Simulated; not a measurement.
Q: SiC (4H polytype, P6_3mc) is relaxed with PBEsol in a plane-wave PAW code. What lattice parameters of the conventional cell result?

A: a = 3.078 Å, c = 10.076 Å.

Q: Give the free coordinates with the occupied sites.

A: In one choice of origin and axes:

```csv
atom,site,symmetry,x,y,z
Si,2b,3m.,0.3333,0.6667,0.4378
Si,2a,3m.,0.0000,0.0000,0.1879
C,2b,3m.,0.3333,0.6667,0.2498
C,2a,3m.,0.0000,0.0000,0.0004
```

Q: Is it a metal or does it have a gap at this level?

A: A gap of 2.12 eV, indirect.

Measured, for comparison: gap (eV) 3.26 [temperature not stated; as given in Daiki Deguchi, Kazunori Sato, Hiori Kino et al., Japanese Journal of Applied Physics (2016), arXiv:1512.06930] against 2.12; HSE06 3.14. The calculation is for a static lattice.

The cell was relaxed with PBEsol under the symmetry of its start.

Potentials: the earlier of the program's two PAW sets. The files were generated under PBE; for other functionals the program regenerates the frozen cores, and for LDA and PBEsol the local potential too.
